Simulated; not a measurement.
System: chalcopyrite AgGaS2. Method: revPBE (PAW).

Numerical settings: plane-wave cutoff 520 eV, 8×8×8 k mesh, Fermi–Dirac smearing 0.01 eV, no spin polarisation, scalar-relativistic PAW data made under PBE.

Equation-of-state points:

| V (Å³/atom) | E − E_lowest (meV/atom) | P (GPa) |
|---|---|---|
| 21.905 | 6.62 | 2.421 |
| 22.361 | 1.59 | 1.138 |
| 22.818 | 0.00 | -0.002 |
| 23.274 | 1.47 | -1.013 |
| 23.730 | 5.66 | -1.910 |

### Question
Estimate the bulk modulus from the pressures at 22.361 and 23.274 Å³/atom, and compare it with a fit to all energies.

### Answer
B = −V dP/dV. Between V = 22.361 and 23.274 Å³/atom, dP/dV = (-1.013 − (1.138))/(23.274 − 22.361) = -2.36 GPa per Å³/atom; at the midpoint 22.818 Å³/atom this gives B ≈ 53.8 GPa. The third-order Birch–Murnaghan fit gives V0 = 22.817 Å³/atom, B0 = 53.6 GPa, B′ = 5.0, which lies within 1 % of that estimate.

Shape and atoms are relaxed at each volume.

Measured, for comparison: bulk modulus 67 GPa (temperature not stated, not corrected to a static lattice, our sources range from 60.0 to 72.2; as tabulated in Toher et al. (2017), arXiv:1611.05714). Computed (rounded) less measured: bulk modulus not scored (sources differ).

Note: the bulk modulus comes from volumes at which shape and atoms were relaxed.

Computed values are for the static lattice.

The program is an electronic-structure code.
